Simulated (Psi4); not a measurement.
**CCl3F (trichlorofluoromethane): wB97X/6-31G(d) (spherical functions)**

Aim: the energy change on altering one bond length of CCl3F (trichlorofluoromethane) at wB97X/6-31G* (spherical functions), from 2 runs. 

The calculation is run with Psi4 1.11.

**The experiment to reproduce.**

From NIST CCCBDB, for the gas: dipole moment 0.45 D.

The runs below are set against these values where they give the same quantity.

## (1) The molecule

CCl3F: 5 atoms, total charge 0, spin state singlet. As SMILES, `FC(Cl)(Cl)Cl`. The coordinates come from a PBE0-D4/def2-TZVP relaxation.

Bond lengths: F1–C2 1.333 Å, C2–Cl3 1.760 Å, C2–Cl4 1.760 Å, C2–Cl5 1.760 Å. Angles: F1–C2–Cl3 108.5°, F1–C2–Cl4 108.5°, F1–C2–Cl5 108.5°, Cl3–C2–Cl4 110.4°, Cl3–C2–Cl5 110.4°, Cl4–C2–Cl5 110.4°.

## (2) Energy and forces at wB97X/6-31G(d) (spherical functions)

input.dat reads:

```
memory 2200 mb

molecule geom {
  0 1
  F
  C 1 R2
  Cl 2 R3 1 A3
  Cl 2 R4 1 A4 3 D4
  Cl 2 R5 1 A5 4 D5

  R2 = 1.332749
  R3 = 1.759929
  A3 = 108.50915
  R4 = 1.759933
  A4 = 108.50818
  D4 = -120.00052
  R5 = 1.759927
  A5 = 108.50825
  D5 = -119.99894
  symmetry c1
  no_reorient
  no_com
}

set basis 6-31G*
set puream true
set e_convergence 1e-09
set d_convergence 1e-08
set scf_type pk
set dft_radial_points 99
set dft_spherical_points 590

e_tot, wfn = gradient('wb97x', return_wfn=True)
oeprop(wfn, 'MAYER_INDICES', 'LOWDIN_CHARGES', 'DIPOLE', title='WB97X')
```

Run with:

```bash
$ psi4 -i input.dat -o output.dat -n 1
```

output.dat:

```text
[...]
  Running in c1 symmetry.
[...]
  Nuclear repulsion =  368.460924782533255
[...]
  Multiplicity = 1
[...]
  Nalpha       = 33
  Nbeta        = 33
[...]
    Number of basis functions: 82
[...]
   @RKS iter   1: -1518.29557565794062    1.12815e-01   6.23468e-03 DIIS/ADIIS
[...]
   @RKS iter  11: -1518.42005770126730   -6.59384e-12   6.98682e-09 DIIS
[...]
    Orbital Energies [Eh]
    ---------------------
    Doubly Occupied:
       1A   -101.530996     2A   -101.530994     3A   -101.530968
       4A    -24.814994     5A    -10.541258     6A     -9.584497
       7A     -9.584495     8A     -9.584423     9A     -7.347783
      10A     -7.347757    11A     -7.347756    12A     -7.335725
      13A     -7.335723    14A     -7.335710    15A     -7.335598
      16A     -7.335595    17A     -7.335594    18A     -1.415152
      19A     -1.089909    20A     -0.994167    21A     -0.994164
      22A     -0.788970    23A     -0.675923    24A     -0.663746
      25A     -0.663744    26A     -0.539233    27A     -0.539232
      28A     -0.486044    29A     -0.471199    30A     -0.471198
      31A     -0.440634    32A     -0.440633    33A     -0.425662
[...]
  @RKS Final Energy: -1518.42005770126730
   => Energetics <=
    Nuclear Repulsion Energy =            368.4609247825332545
    One-Electron Energy =               -2830.1592968841687252
    Two-Electron Energy =                1019.5503521438025700
    DFT Exchange-Correlation Energy =     -76.2720377434342964
    Empirical Dispersion Energy =           0.0000000000000000
    VV10 Nonlocal Energy =                  0.0000000000000000
    Total Energy =                      -1518.4200577012670692
[...]
  -Total Gradient:
     Atom            X                  Y                   Z
    ------   -----------------  -----------------  -----------------
       1       -0.000000110190     0.000003771844     0.003351586550
       2        0.000003152663    -0.000014257820    -0.003229111482
       3        0.000003472629     0.003171865716    -0.000044878130
       4        0.002748291574    -0.001588839863    -0.000040907851
       5       -0.002752077713    -0.001586555561    -0.000044447811
[...]
 Multipole Moments:
 ------------------------------------------------------------------------------------
     Multipole            Electronic (a.u.)      Nuclear  (a.u.)        Total (a.u.)
 ------------------------------------------------------------------------------------
 L = 1.  Multiply by 2.5417464519 to convert [e a0] to [Debye]
 Dipole X            :          0.0000021           -0.0000002            0.0000019
 Dipole Y            :         -0.0000279            0.0000012           -0.0000266
 Dipole Z            :         -0.5394226            0.6267104            0.0872878
 Magnitude           :                                                    0.0872878
[...]
```

Run time: 45 s. Hardware: 1 thread of Intel Xeon at 2.50GHz (Skylake/Cascade Lake), shared host; peak memory 0.85 GiB.

## (3) The distorted shape: the energy at wB97X/6-31G(d) (spherical functions)

calc.in reads:

```
memory 2200 mb

molecule geom {
  F      1.041987    -0.937831     0.774004
  C      0.044670    -0.040210     0.033190
  Cl    -1.384510     0.157610     1.040990
  Cl    -0.379970    -0.814480    -1.489160
  Cl     0.807920     1.517810    -0.262390
  symmetry c1
  no_reorient
  no_com
}

set {
  puream true
  e_convergence 1e-09
  d_convergence 1e-08
  scf_type pk
  dft_radial_points 99
  dft_spherical_points 590
}

e, wfn = energy('wb97x/6-31G*', return_wfn=True)
oeprop(wfn, 'LOWDIN_CHARGES', 'MAYER_INDICES', 'WIBERG_LOWDIN_INDICES')
```

Run with:

```bash
$ psi4 -i calc.in -o calc.out -n 1
```

calc.out:

```text
[...]
  Running in c1 symmetry.
[...]
  Nuclear repulsion =  360.150250501988182
[...]
  Multiplicity = 1
[...]
  Nalpha       = 33
  Nbeta        = 33
[...]
    Number of basis functions: 82
[...]
   @RKS iter   1: -1518.25454710001077   -1.29764e-01   6.77507e-03 ADIIS/DIIS
[...]
   @RKS iter  11: -1518.40029927887076   -2.50111e-12   4.70637e-09 DIIS
[...]
    Orbital Energies [Eh]
    ---------------------
    Doubly Occupied:
       1A   -101.541281     2A   -101.541279     3A   -101.541253
       4A    -24.773818     5A    -10.546222     6A     -9.594018
       7A     -9.594016     8A     -9.593944     9A     -7.357593
      10A     -7.357568    11A     -7.357566    12A     -7.345271
      13A     -7.345269    14A     -7.345257    15A     -7.344973
      16A     -7.344970    17A     -7.344968    18A     -1.314733
      19A     -1.100630    20A     -0.998233    21A     -0.998231
      22A     -0.770598    23A     -0.641983    24A     -0.630710
      25A     -0.630708    26A     -0.521119    27A     -0.521118
      28A     -0.483402    29A     -0.476900    30A     -0.476899
      31A     -0.445915    32A     -0.445913    33A     -0.432155
[...]
  @RKS Final Energy: -1518.40029927887076
   => Energetics <=
    Nuclear Repulsion Energy =            360.1502505019881824
    One-Electron Energy =               -2813.7442753437499050
    Two-Electron Energy =                1011.3942030512953352
    DFT Exchange-Correlation Energy =     -76.2004774884042746
    Empirical Dispersion Energy =           0.0000000000000000
    VV10 Nonlocal Energy =                  0.0000000000000000
    Total Energy =                      -1518.4002992788707616
[...]
 Multipole Moments:
 ------------------------------------------------------------------------------------
     Multipole            Electronic (a.u.)      Nuclear  (a.u.)        Total (a.u.)
 ------------------------------------------------------------------------------------
 L = 1.  Multiply by 2.5417464519 to convert [e a0] to [Debye]
 Dipole X            :         12.2125165          -12.5017043           -0.2891878
 Dipole Y            :        -10.9916096           11.2518848            0.2602752
 Dipole Z            :          9.0719880           -9.2867642           -0.2147763
 Magnitude           :                                                    0.4444115
[...]
```

Wall time 20 s (1 thread of Intel Xeon at 2.50GHz (Skylake/Cascade Lake), shared host); peak memory 0.85 GiB.

## (4) Outcome

At wB97X/6-31G* (spherical functions):

```
                                                         quantity           value
                                        first shape: total energy  -1518.42006 Eh
                                       first shape: dipole moment          0.22 D
                                         first shape: HOMO energy       -11.58 eV
                                         first shape: LUMO energy         1.13 eV
                                       first shape: HOMO–LUMO gap        12.71 eV
                            first shape: largest force on an atom      0.172 eV/Å
                                    distorted shape: total energy  -1518.40030 Eh
                                   distorted shape: dipole moment          1.13 D
                                     distorted shape: HOMO energy       -11.76 eV
                                     distorted shape: LUMO energy         0.90 eV
                                   distorted shape: HOMO–LUMO gap        12.66 eV
energy change with the F1–C2 bond stretched from 1.333 to 1.533 Å        0.538 eV
```

**Reading.** With the F1–C2 bond stretched from 1.333 to 1.533 Å the energy rises by 0.54 eV (12.4 kcal/mol). The first shape isn't relaxed at this level, so the change isn't measured from a minimum. Experiment gives 0.45 D for the dipole moment (NIST CCCBDB), so the computed value is 0.23 D (51 %) too low.
